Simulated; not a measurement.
# NClO: single points with varied inputs

How do the results and run time of NClO respond when the settings are drawn wide?

The runs use an electronic-structure code, Gaussian basis; the settings change from run to run.

**1. The molecule**

The geometry comes from an earlier relaxation with PBE0-D4 in a triple-zeta def2 set; it is a stationary point.

3 atoms, charge 0, spin multiplicity 1.

Atoms are counted from 1 here; the program's logs count them from 0.

Bond lengths: Cl1–N2 1.944 Å, N2–O3 1.127 Å. Angles: Cl1–N2–O3 113.9°.

Geometry (Å):

```xyz
3
charge 0, multiplicity 1
Cl   -0.5086   -0.9060    0.0000
N     0.0000    0.9702    0.0000
O     1.1135    1.1418    0.0000
```

**2. SPW92/6-31++G****

This run has charge +1, multiplicity 2, atoms shaken by 0.08 Å.

Input file in.yaml:

```yaml
crystal:
  periodic: [false, false, false]
  atoms:
    - {symbol: Cl, position_ang: [-0.503262, -0.766706, -0.068098]}
    - {symbol: N, position_ang: [0.024669, 1.044436, -0.037147]}
    - {symbol: O, position_ang: [1.221664, 1.173325, 0.111056]}
basis:
  gaussian: {orbitals: "6-31++G**"}
total_charge: 1
magnetization: {spin_polarized: true, initial_magnetization: 1}
hamiltonian: {xc: {name: SPW92}}
output: {forces: true}
```

Command:

```sh
$ dft run in.yaml --threads 2 --pin off --events-out ev --progress --plain --max-ram 32768MiB --backend cpu
```

Log:

```text
Functional definition: SPW92
  name "SPW92"
  cite "Dirac, Proc. Camb. Phil. Soc. 26, 376 (1930) doi:10.1017/S0305004100016108"
  cite "Slater, Phys. Rev. 81, 385 (1951) doi:10.1103/PhysRev.81.385"
  cite "Perdew & Wang, Phys. Rev. B 45, 13244 (1992) doi:10.1103/PhysRevB.45.13244"
  exchange = slater_x
  correlation = pw_c
592 factors; their error is unknown
mean field evaluation 1: about -15935.4451 eV, gradient 9.4e1 eV
mean field evaluation 2: about -15487.9744 eV, gradient 2.2e2 eV
mean field evaluation 4: about -15950.9374 eV, gradient 8.7e1 eV
mean field evaluation 8: about -15978.5208 eV, gradient 1.1e0 eV
mean field evaluation 16: about -15978.5052 eV, gradient 6.9e-2 eV
mean field evaluation 32: about -15963.9689 eV, gradient 3.8e1 eV
mean field evaluation 64: about -15977.6352 eV, gradient 4.9e-1 eV
mean field evaluation 96: about -15978.3120 eV, gradient 2.1e0 eV
mean field -15978.50524107 eV, -587.1992369893 hartree, gradient 9.6e-6 eV, S^2 0.753280; 10 other end points of the search recorded, 0 dependent functions left out
the calculation of the forces begins
reference -15978.50528192 eV, -587.1992384905 hartree; 16, 15 occupied and 45, 46 virtual orbitals, 592 factors
Total energy: -15978.50528192 eV, -587.1992384905 hartree
Atom 0 at    -0.503262    -0.766706    -0.068098 Å, force    -0.587790     1.523372    -0.103901 eV/Å
Atom 1 at     0.024669     1.044436    -0.037147 Å, force     7.145398    -2.378516     0.946442 eV/Å
Atom 2 at     1.221664     1.173325     0.111056 Å, force    -6.557608     0.855144    -0.842541 eV/Å
Dipole moment:     0.054078     0.098694     0.004874 e Å
```

Run time: 2.4 s. Hardware: 2 threads of AMD EPYC 7R13, shared host.

Largest force 7.590 eV/Å, ⟨S²⟩ 0.753.

**3. PBE-QIDH/def2-mTZVP**

Input file in.yaml:

```yaml
crystal:
  periodic: [false, false, false]
  atoms:
    - {symbol: Cl, position_ang: [-0.508568, -0.905958, 0.000000]}
    - {symbol: N, position_ang: [0.000039, 0.970196, -0.000000]}
    - {symbol: O, position_ang: [1.113469, 1.141842, 0.000000]}
basis:
  gaussian: {orbitals: def2-mTZVP}
hamiltonian: {xc: {name: PBE-QIDH}}
```

Same command.

Log:

```text
Functional definition: PBE-QIDH
  name "PBE-QIDH"
  cite "Brémond, Sancho-García, Pérez-Jiménez & Adamo, J. Chem. Phys. 141, 031101 (2014) doi:10.1063/1.4890314"
  cite "Perdew, Burke & Ernzerhof, Phys. Rev. Lett. 77, 3865 (1996) doi:10.1103/PhysRevLett.77.3865"
  parameter a = 3^(-1/3)
  parameter c = 1/3
  exchange = (1 - a)*pbe_x + a*exact_x
  correlation = (1 - c)*pbe_c + c*(mp2_os + mp2_ss)
552 factors; integrals over basis functions are off by at most 7.7e-4 eV
mean field evaluation 1: about -16039.5567 eV, gradient 2.6e1 eV
mean field evaluation 2: about -16039.5620 eV, gradient 2.6e1 eV
mean field evaluation 4: about -16041.0520 eV, gradient 2.3e0 eV
mean field evaluation 8: about -16041.0817 eV, gradient 2.0e-1 eV
mean field evaluation 16: about -16041.0823 eV, gradient 4.6e-5 eV
mean field -16041.08230636 eV, -589.4989017225 hartree, gradient 2.9e-6 eV, S^2 0.000000; 0 other end points of the search recorded, 0 dependent functions left out
7 core orbitals not correlated: weight in the atoms' cores, before any rotation towards them, 1.000 or more for the frozen orbitals, at most 0.000 for the correlated occupied ones
reference -16041.08231342 eV, -589.4989019820 hartree; 9, 9 occupied and 49, 49 virtual orbitals, 552 factors
second order -16.51035838 eV of doubles, -0.00000000 eV of singles
Total energy: -16046.58576621 eV, -589.7011501417 hartree
```

Run time: 1 s. Hardware: 2 threads of AMD EPYC 7R13, shared host.

**4. LC-wPBE/x2c-TZVPPall**

Options: charge +1, multiplicity 2, a point charge of -1.00 e beside it.

Changes to in.yaml since step 3:

```diff
@@ -7,3 +7,6 @@
 basis:
-  gaussian: {orbitals: def2-mTZVP}
-hamiltonian: {xc: {name: PBE-QIDH}}
+  gaussian: {orbitals: x2c-TZVPPall, point_charges: [{charge: -1.00, position_ang: [4.951, -0.402, -0.991]}]}
+total_charge: 1
+magnetization: {spin_polarized: true, initial_magnetization: 1}
+hamiltonian: {xc: {name: LC-wPBE}}
+output: {forces: true}
```

Launched as before.

Log:

```text
Functional definition: LC-wPBE
  name "LC-wPBE"
  cite "Vydrov & Scuseria, J. Chem. Phys. 125, 234109 (2006) doi:10.1063/1.2409292"
  cite "Heyd & Scuseria, J. Chem. Phys. 120, 7274 (2004) doi:10.1063/1.1668634"
  cite "Ernzerhof & Perdew, J. Chem. Phys. 109, 3313 (1998) doi:10.1063/1.476928"
  cite "Perdew, Burke & Ernzerhof, Phys. Rev. Lett. 77, 3865 (1996) doi:10.1103/PhysRevLett.77.3865"
  parent pbe
  parameter omega = 0.4/bohr
  exchange = pbe_x_sr(omega) + exact_x_lr(omega)
  correlation = pbe_c
603 factors; their error is unknown
130 factors; integrals over basis functions are off by at most 7.5e-5 eV
mean field evaluation 1: about -16083.4762 eV, gradient 2.7e1 eV
mean field evaluation 2: about -16079.7716 eV, gradient 4.5e1 eV
mean field evaluation 4: about -16085.7467 eV, gradient 1.2e0 eV
mean field evaluation 8: about -16085.7752 eV, gradient 1.4e-1 eV
mean field evaluation 16: about -16085.7674 eV, gradient 3.6e-3 eV
mean field evaluation 32: about -16085.7674 eV, gradient 2.9e-5 eV
mean field -16085.76735462 eV, -591.1410469577 hartree, gradient 2.6e-6 eV, S^2 0.787195; 4 other end points of the search recorded, 0 dependent functions left out
the calculation of the forces begins
reference -16085.76735463 eV, -591.1410469578 hartree; 16, 15 occupied and 88, 89 virtual orbitals, 603 factors
Total energy: -16085.76735463 eV, -591.1410469578 hartree
Relativity: scalar
Atom 0 at    -0.508568    -0.905958     0.000000 Å, force    -0.448819     0.173101    -0.023957 eV/Å
Atom 1 at     0.000039     0.970196    -0.000000 Å, force     5.698703    -0.518334    -0.043726 eV/Å
Atom 2 at     1.113469     1.141842     0.000000 Å, force    -4.692296     0.213532    -0.053495 eV/Å
Dipole moment:     0.263947     0.350512    -0.014228 e Å
```

It took 5.5 s on 2 threads of AMD EPYC 7R13, shared host.

Largest force 5.722 eV/Å, ⟨S²⟩ 0.787.

**5. B2PLYP/aug-pcseg-2**

Set apart from the defaults: atoms shaken by 0.15 Å, relativity set to none.

Input file in.yaml:

```yaml
crystal:
  periodic: [false, false, false]
  atoms:
    - {symbol: Cl, position_ang: [-0.601528, -1.149821, -0.038010]}
    - {symbol: N, position_ang: [-0.226069, 1.083067, 0.108844]}
    - {symbol: O, position_ang: [1.157282, 1.279918, 0.256679]}
basis:
  gaussian: {orbitals: aug-pcseg-2}
hamiltonian: {xc: {name: B2PLYP}, pseudopotentials: {relativity: none}}
output: {forces: true}
```

Same command.

Log:

```text
Functional definition: B2PLYP
  name "B2PLYP"
  cite "Grimme, J. Chem. Phys. 124, 034108 (2006) doi:10.1063/1.2148954"
  cite "Becke, Phys. Rev. A 38, 3098 (1988) doi:10.1103/PhysRevA.38.3098"
  cite "Lee, Yang & Parr, Phys. Rev. B 37, 785 (1988) doi:10.1103/PhysRevB.37.785"
  parameter a = 0.53
  parameter c = 0.27
  exchange = (1 - a)*b88_x + a*exact_x
  correlation = (1 - c)*lyp_c + c*(mp2_os + mp2_ss)
925 factors; integrals over basis functions are off by at most 1.1e-3 eV
mean field evaluation 1: about -16039.9434 eV, gradient 4.3e1 eV
mean field evaluation 2: about -16039.9446 eV, gradient 4.3e1 eV
mean field evaluation 4: about -16043.9556 eV, gradient 7.7e0 eV
mean field evaluation 8: about -16044.1158 eV, gradient 8.3e-1 eV
mean field evaluation 16: about -16044.1201 eV, gradient 6.3e-4 eV
mean field -16044.12013555 eV, -589.6105398863 hartree, gradient 2.3e-6 eV, S^2 0.000000; 0 other end points of the search recorded, 0 dependent functions left out; unrestricted orbitals would lower it
7 core orbitals not correlated: weight in the atoms' cores, before any rotation towards them, 1.000 or more for the frozen orbitals, at most 0.000 for the correlated occupied ones
reference -16044.12028442 eV, -589.6105453572 hartree; 9, 9 occupied and 126, 126 virtual orbitals, 925 factors
second order -25.46780734 eV of doubles, -0.00000000 eV of singles
the calculation of the forces begins
mean field evaluation 32: about -16044.1203 eV, gradient 6.6e-2 eV
Total energy: -16050.99659241 eV, -589.8632450146 hartree
Atom 0 at    -0.601528    -1.149821    -0.038010 Å, force     0.225275     1.972890     0.119119 eV/Å
Atom 1 at    -0.226069     1.083067     0.108844 Å, force     9.893201    -0.704880     0.953800 eV/Å
Atom 2 at     1.157282     1.279918     0.256679 Å, force   -10.118476    -1.268010    -1.072919 eV/Å
Dipole moment:     0.097136     0.360327     0.027349 e Å
```

Wall time 7 s (2 threads of AMD EPYC 7R13, shared host); peak memory 0.49 GiB.

Largest force 10.254 eV/Å, dipole 1.80 D.

**6. BLYP/def2-mTZVP**

This run has charge -1, multiplicity 2, D3(BJ) dispersion, the search for lower states set to light.

Input file in.yaml:

```yaml
crystal:
  periodic: [false, false, false]
  atoms:
    - {symbol: Cl, position_ang: [-0.508568, -0.905958, 0.000000]}
    - {symbol: N, position_ang: [0.000039, 0.970196, -0.000000]}
    - {symbol: O, position_ang: [1.113469, 1.141842, 0.000000]}
basis:
  gaussian: {orbitals: def2-mTZVP}
total_charge: -1
magnetization: {spin_polarized: true, initial_magnetization: 1}
hamiltonian: {xc: {name: BLYP}, dispersion: d3bj}
scf: {lower_state_search: light}
output: {forces: true}
```

Same command.

Log:

```text
Functional definition: BLYP
  name "BLYP"
  cite "Becke, Phys. Rev. A 38, 3098 (1988) doi:10.1103/PhysRevA.38.3098"
  cite "Lee, Yang & Parr, Phys. Rev. B 37, 785 (1988) doi:10.1103/PhysRevB.37.785"
  parameter beta = 0.0042
  parameter a = 0.04918
  parameter b = 0.132
  parameter c = 0.2533
  parameter d = 0.349
  exchange = b88_x(beta = beta)
  correlation = lyp_c(a = a, b = b, c = c, d = d)
519 factors; their error is unknown
mean field evaluation 1: about -16058.8580 eV, gradient 1.2e1 eV
mean field evaluation 2: about -16058.8484 eV, gradient 1.1e1 eV
mean field evaluation 4: about -16059.4177 eV, gradient 2.6e0 eV
mean field evaluation 8: about -16059.4373 eV, gradient 7.5e-2 eV
mean field evaluation 16: about -16057.4793 eV, gradient 8.3e0 eV
mean field -16059.43729251 eV, -590.1734350224 hartree, gradient 4.8e-5 eV, S^2 0.752140; 3 other end points of the search recorded, 0 dependent functions left out
the calculation of the forces begins
reference -16059.43750363 eV, -590.1734427808 hartree; 17, 16 occupied and 48, 49 virtual orbitals, 519 factors
Total energy: -16059.52374246 eV, -590.1766119992 hartree
Atom 0 at    -0.508568    -0.905958     0.000000 Å, force    -1.040071    -3.778316    -0.000000 eV/Å
Atom 1 at     0.000039     0.970196    -0.000000 Å, force    -9.586074     2.113560     0.000000 eV/Å
Atom 2 at     1.113469     1.141842     0.000000 Å, force    10.626145     1.664756    -0.000000 eV/Å
Dipole moment:     0.071718     0.055180    -0.000000 e Å
```

It took 1.3 s on 2 threads of AMD EPYC 7R13, shared host.

Largest force 10.756 eV/Å, ⟨S²⟩ 0.752.

[end of part 1 of 2]
